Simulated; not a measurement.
# NO+ (triplet): correlated methods under varied settings at distance N1–O2 = 1.016 Å, part 2 of 2

Gaussian basis; the settings change from run to run.

## 7. CCSDT(Q)/B on ROHF/6-31G

in.yaml

```yaml
crystal:
  periodic: [false, false, false]
  atoms:
    - {symbol: N, position_ang: [0.000000, 0.000000, 0.000000]}
    - {symbol: O, position_ang: [0.000000, 0.000000, 1.016000]}
basis:
  gaussian: {orbitals: 6-31G}
total_charge: 1
magnetization: {spin_polarized: false, initial_magnetization: 2}
correlation: {method: ccsdt_q_b, electrons: outside_noble_gas}
accuracy: high
scf: {lower_state_search: full}
```

On the command line:

```
$ dft run in.yaml --threads 1 --pin off --events-out ev --progress --plain --max-ram 2393MiB
```

The log of the run:

```text
Functional definition: HF
  name "HF"
  cite "Fock, Z. Phys. 61, 126 (1930) doi:10.1007/BF01340294"
  parent pbe
  exchange = exact_x
  correlation = 0
351 factors; integrals over basis functions are off by at most 4.7e-9 eV
mean field evaluation 1: about -3494.9796 eV, gradient 3.1e1 eV
mean field evaluation 2: about -3495.0249 eV, gradient 3.1e1 eV
mean field evaluation 4: about -3497.1757 eV, gradient 6.3e0 eV
mean field evaluation 8: about -3497.5186 eV, gradient 2.8e-1 eV
mean field evaluation 16: about -3497.5193 eV, gradient 2.4e-8 eV
mean field evaluation 32: about -3496.5796 eV, gradient 8.1e-4 eV
mean field evaluation 64: about -3497.5213 eV, gradient 9.1e-1 eV
mean field evaluation 96: about -3496.5816 eV, gradient 3.2e-2 eV
mean field evaluation 128: about -3437.2364 eV, gradient 1.0e2 eV
mean field evaluation 160: about -3496.5771 eV, gradient 6.1e-1 eV
mean field evaluation 192: about -3495.4079 eV, gradient 1.3e-6 eV
mean field evaluation 224: about -3495.3150 eV, gradient 1.6e0 eV
mean field evaluation 256: about -3495.4079 eV, gradient 5.4e-3 eV
mean field evaluation 288: about -3496.5793 eV, gradient 2.7e-1 eV
mean field evaluation 320: about -3495.4058 eV, gradient 6.1e-1 eV
mean field evaluation 352: about -3495.4077 eV, gradient 2.5e-1 eV
mean field evaluation 384: about -3491.8502 eV, gradient 2.2e1 eV
mean field evaluation 416: about -3496.4786 eV, gradient 6.6e0 eV
mean field evaluation 448: about -3491.8008 eV, gradient 4.9e1 eV
mean field evaluation 480: about -3496.5796 eV, gradient 7.1e-4 eV
mean field -3497.51931017 eV, -128.5314639450 hartree, gradient 2.4e-8 eV, S^2 2.000000; 13 other end points of the search recorded, 0 dependent functions left out
mean field evaluation 512: about -3497.5665 eV, gradient 2.2e0 eV
mean field evaluation 544: about -3496.6485 eV, gradient 1.5e-3 eV
determinant -3497.51931017 eV, -128.5314639450 hartree, with singles and doubles -3503.08931376 eV, -128.7361578015 hartree
determinant -3496.57963337 eV, -128.4969314596 hartree, with singles and doubles -3501.00480612 eV, -128.6595535586 hartree
determinant -3495.40787008 eV, -128.4538699529 hartree, with singles and doubles -3499.70957306 eV, -128.6119546216 hartree
2 core orbitals not correlated: weight in the atoms' cores, before any rotation towards them, 1.000 or more for the frozen orbitals, at most 0.000 for the correlated occupied ones
reference -3497.51931017 eV, -128.5314639450 hartree; 6, 4 occupied and 10, 12 virtual orbitals, 351 factors
second order -5.28201396 eV of doubles, -0.10903358 eV of singles
cycle   1  -5.20841740 eV  change    1.9e-1 eV  update   8.4e-2
cycle   2  -5.51749926 eV  change   -3.1e-1 eV  update   3.8e-2
cycle   3  -5.69726526 eV  change   -1.8e-1 eV  update   2.7e-2
cycle   4  -5.70222466 eV  change   -5.0e-3 eV  update   1.2e-2
cycle   5  -5.71119746 eV  change   -9.0e-3 eV  update   8.5e-3
cycle   6  -5.72033165 eV  change   -9.1e-3 eV  update   3.2e-3
cycle   7  -5.72359954 eV  change   -3.3e-3 eV  update   1.5e-3
cycle   8  -5.72333602 eV  change    2.6e-4 eV  update   4.6e-4
cycle   9  -5.72328358 eV  change    5.2e-5 eV  update   2.0e-4
cycle  10  -5.72317255 eV  change    1.1e-4 eV  update   1.1e-4
cycle  11  -5.72323060 eV  change   -5.8e-5 eV  update   6.0e-5
cycle  12  -5.72322351 eV  change    7.1e-6 eV  update   2.5e-5
cycle  13  -5.72323171 eV  change   -8.2e-6 eV  update   1.2e-5
cycle  14  -5.72321867 eV  change    1.3e-5 eV  update   6.8e-6
cycle  15  -5.72321363 eV  change    5.0e-6 eV  update   3.7e-6
cycle  16  -5.72321443 eV  change   -8.1e-7 eV  update   1.8e-6
cycle  17  -5.72321421 eV  change    2.2e-7 eV  update   7.4e-7
cycle  18  -5.72321461 eV  change   -4.0e-7 eV  update   3.0e-7
cycle  19  -5.72321453 eV  change    8.4e-8 eV  update   1.2e-7
cycle  20  -5.72321453 eV  change   -5.7e-9 eV  update   6.5e-8
cycle  21  -5.72321444 eV  change    9.7e-8 eV  update   3.9e-8
cycle  22  -5.72321442 eV  change    1.2e-8 eV  update   2.5e-8
cycle  23  -5.72321442 eV  change    4.5e-9 eV  update   1.4e-8
cycle  24  -5.72321441 eV  change    6.8e-9 eV  update   7.1e-9
cycle  25  -5.72321441 eV  change   8.3e-10 eV  update   2.4e-9
cycle  26  -5.72321441 eV  change   3.2e-10 eV  update   1.0e-9
perturbative correction -0.03350485 eV, -0.0012312806 hartree
Total energy: -3503.27602943 eV, -128.7430194759 hartree
```

Run time: 5 s. Hardware: 1 thread of AMD EPYC 7B13, shared host.

From the report: correlation -5.7567 eV; T1 0.034; largest double amplitude 0.13.

## 8. HF (ROHF)/def2-SVPD

in.yaml

```yaml
crystal:
  periodic: [false, false, false]
  atoms:
    - {symbol: N, position_ang: [0.000000, 0.000000, 0.000000]}
    - {symbol: O, position_ang: [0.000000, 0.000000, 1.016000]}
basis:
  gaussian: {orbitals: def2-SVPD}
total_charge: 1
magnetization: {spin_polarized: false, initial_magnetization: 2}
hamiltonian: {xc: hf, pseudopotentials: {relativity: scalar}}
output: {forces: true, orbitals: {seedname: orbitals}}
```

Launched as before.

The log of the run:

```text
Functional definition: HF
  name "HF"
  cite "Fock, Z. Phys. 61, 126 (1930) doi:10.1007/BF01340294"
  parent pbe
  exchange = exact_x
  correlation = 0
419 factors; integrals over basis functions are off by at most 6.0e-4 eV
mean field evaluation 1: about -3496.6372 eV, gradient 3.4e1 eV
mean field evaluation 2: about -3496.6506 eV, gradient 3.4e1 eV
mean field evaluation 4: about -3499.1259 eV, gradient 7.4e0 eV
mean field evaluation 8: about -3499.5059 eV, gradient 4.5e-1 eV
mean field evaluation 16: about -3497.7219 eV, gradient 2.2e1 eV
mean field evaluation 32: about -3496.4994 eV, gradient 2.1e1 eV
mean field evaluation 64: about -3499.1125 eV, gradient 7.4e0 eV
mean field -3499.50922698 eV, -128.6045920391 hartree, gradient 1.7e-5 eV, S^2 2.000000; 2 other end points of the search recorded, 0 dependent functions left out
the calculation of the forces begins
reference -3499.50922698 eV, -128.6045920391 hartree; 8, 6 occupied and 35, 37 virtual orbitals, 419 factors
Total energy: -3499.50922698 eV, -128.6045920391 hartree
Relativity: scalar
Atom 0 at     0.000000     0.000000     0.000000 Å, force    -0.000000     0.000000   -19.019939 eV/Å
Atom 1 at     0.000000     0.000000     1.016000 Å, force     0.000000    -0.000000    19.019939 eV/Å
Dipole moment:     0.000000    -0.000000    -0.468500 e Å
```

Wall time 0.42 s (1 thread of AMD EPYC 7B13, shared host).

## 9. CCSD(T) on UHF/def2-SVPD

in.yaml

```yaml
crystal:
  periodic: [false, false, false]
  atoms:
    - {symbol: N, position_ang: [0.000000, 0.000000, 0.000000]}
    - {symbol: O, position_ang: [0.000000, 0.000000, 1.016000]}
basis:
  gaussian: {orbitals: def2-SVPD}
total_charge: 1
magnetization: {spin_polarized: true, initial_magnetization: 2}
correlation: {method: ccsd_t, electrons: valence}
scf: {omitted_lower_state_checks: [cluster_reference]}
```

The command is unchanged.

The log of the run:

```text
Functional definition: HF
  name "HF"
  cite "Fock, Z. Phys. 61, 126 (1930) doi:10.1007/BF01340294"
  parent pbe
  exchange = exact_x
  correlation = 0
these checks for a lower state are left out or cut short: cluster_reference
419 factors; integrals over basis functions are off by at most 6.0e-4 eV
mean field evaluation 1: about -3494.6606 eV, gradient 2.7e1 eV
mean field evaluation 2: about -3494.6745 eV, gradient 2.7e1 eV
mean field evaluation 4: about -3497.3409 eV, gradient 3.9e0 eV
mean field evaluation 8: about -3497.8065 eV, gradient 7.9e-1 eV
mean field evaluation 16: about -3491.9411 eV, gradient 3.1e1 eV
mean field evaluation 32: about -3487.0126 eV, gradient 3.6e1 eV
mean field evaluation 64: about -3495.4898 eV, gradient 3.1e-1 eV
mean field -3497.84641561 eV, -128.5434848483 hartree, gradient 5.3e-6 eV, S^2 2.130994; 4 other end points of the search recorded, 0 dependent functions left out
2 core orbitals not correlated: weight in the atoms' cores, before any rotation towards them, 1.000 or more for the frozen orbitals, at most 0.000 for the correlated occupied ones
reference -3497.84641561 eV, -128.5434848483 hartree; 6, 4 occupied and 35, 37 virtual orbitals, 419 factors
second order -7.03653976 eV of doubles, -0.00000000 eV of singles
cycle   1  -7.17097308 eV  change   -1.3e-1 eV  update   8.2e-2
cycle   2  -7.50990736 eV  change   -3.4e-1 eV  update   4.0e-2
cycle   3  -7.68220622 eV  change   -1.7e-1 eV  update   3.1e-2
cycle   4  -7.71001377 eV  change   -2.8e-2 eV  update   1.4e-2
cycle   5  -7.71783168 eV  change   -7.8e-3 eV  update   7.7e-3
cycle   6  -7.72871945 eV  change   -1.1e-2 eV  update   4.3e-3
cycle   7  -7.73038607 eV  change   -1.7e-3 eV  update   1.9e-3
cycle   8  -7.73124817 eV  change   -8.6e-4 eV  update   6.5e-4
cycle   9  -7.73149181 eV  change   -2.4e-4 eV  update   3.3e-4
cycle  10  -7.73137090 eV  change    1.2e-4 eV  update   1.6e-4
cycle  11  -7.73129562 eV  change    7.5e-5 eV  update   6.0e-5
cycle  12  -7.73125383 eV  change    4.2e-5 eV  update   1.5e-5
cycle  13  -7.73125659 eV  change   -2.8e-6 eV  update   5.8e-6
perturbative correction -0.24347545 eV, -0.0089475576 hartree
Total energy: -3505.82114765 eV, -128.8365508452 hartree
Checks for a lower state left out: cluster_reference
```

Wall time 1.4 s (1 thread of AMD EPYC 7B13, shared host).

From the report: ⟨S²⟩ of the determinant 2.131 (pure triplet: 2.00); correlation -7.9747 eV; T1 0.048; largest double amplitude 0.11.

## 10. NEVPT4(SD)(2,3)/6-31G

in.yaml

```yaml
crystal:
  periodic: [false, false, false]
  atoms:
    - {symbol: N, position_ang: [0.000000, 0.000000, 0.000000]}
    - {symbol: O, position_ang: [0.000000, 0.000000, 1.016000]}
basis:
  gaussian: {orbitals: 6-31G}
total_charge: 1
magnetization: {spin_polarized: false, initial_magnetization: 2}
correlation: {method: fic_nevpt4_sd, electrons: valence, active_space: {window: {electrons: 2, orbitals: 3}}}
accuracy: high
```

Launched as before.

The log of the run:

```text
Functional definition: HF
  name "HF"
  cite "Fock, Z. Phys. 61, 126 (1930) doi:10.1007/BF01340294"
  parent pbe
  exchange = exact_x
  correlation = 0
351 factors; integrals over basis functions are off by at most 4.7e-9 eV
mean field evaluation 1: about -3494.9796 eV, gradient 3.1e1 eV
mean field evaluation 2: about -3495.0249 eV, gradient 3.1e1 eV
mean field evaluation 4: about -3497.1757 eV, gradient 6.3e0 eV
mean field evaluation 8: about -3497.5186 eV, gradient 2.8e-1 eV
mean field evaluation 16: about -3497.5193 eV, gradient 2.4e-8 eV
mean field evaluation 32: about -3496.2799 eV, gradient 1.9e1 eV
mean field evaluation 64: about -3497.5193 eV, gradient 1.4e-8 eV
mean field evaluation 96: about -3495.4073 eV, gradient 2.4e-1 eV
mean field -3497.51931017 eV, -128.5314639450 hartree, gradient 2.4e-8 eV, S^2 2.000000; 7 other end points of the search recorded, 0 dependent functions left out
reference -3497.51931017 eV, -128.5314639450 hartree; 8, 6 occupied and 10, 12 virtual orbitals, 351 factors
state -3497.51931017 eV, -128.5314639450 hartree
state -3497.51931017 eV, -128.5314639450 hartree; corrected -3502.99981666 eV, -128.7328688436 hartree
WARN: 1 active orbitals are nearly empty or full. The corrections depend on them more than the energy does, and are more stable in an active space without them
Total energy: -3502.99981666 eV, -128.7328688436 hartree
```

Run time: 0.72 s. Hardware: 1 thread of AMD EPYC 7B13, shared host.

From the report: 2 determinants; active occupations 1.00, 1.00, 0.00. The report marks this result as in doubt.

## 11. The runs in one table

Where basis and cores are those of an earlier FCI/6-31G run (-3503.2767 eV), and the records show the same count of frozen orbitals and kind of state, the miss against it is given; a blank cell means that this couldn't be shown. † marks a result that the program doubts.

```tsv
level	correlated	functions	energy (eV)	from FCI (meV)	time
CCSDT(Q) on UHF/6-31G (beside a point charge)	all	18	-3501.8612		6 s
CCSD(T) on ROHF/def2-SVP	outside noble gas	28	-3505.4811		1.3 s
CASCI(6,5)/6-31G (mean of several states)		18	-3497.6954		0.21 s
CCSDT on UHF/cc-pVDZ	outside noble gas	28	-3508.7350		3.1 s
BCCD/def2-SVPD (on B3LYP orbitals)	all	43	-3505.6589		2.1 s
CCSDT(Q)/B on ROHF/6-31G	outside noble gas	18	-3503.2760	0.7	5 s
HF (ROHF)/def2-SVPD (relativity set)		43	-3499.5092		0.42 s
CCSD(T) on UHF/def2-SVPD	valence	43	-3505.8211		1.4 s
NEVPT4(SD)(2,3)/6-31G †	valence	18	-3502.9998		0.72 s
```

## 12. Summary of results

The summary covers parts 1 to 2.

| quantity | value |
| --- | --- |
| runs | 9 |
| quickest | CASCI(6,5)/6-31G (mean of several states), 0.21 s |
| slowest | CCSDT(Q) on UHF/6-31G (beside a point charge), 6 s |

**Reading.** Total energies in different bases, with other cores or another treatment of relativity can't be set against each other. CCSDT(Q) on UHF/6-31G (beside a point charge) took 29 times as long as CASCI(6,5)/6-31G (mean of several states); the jobs differ in more than the method.
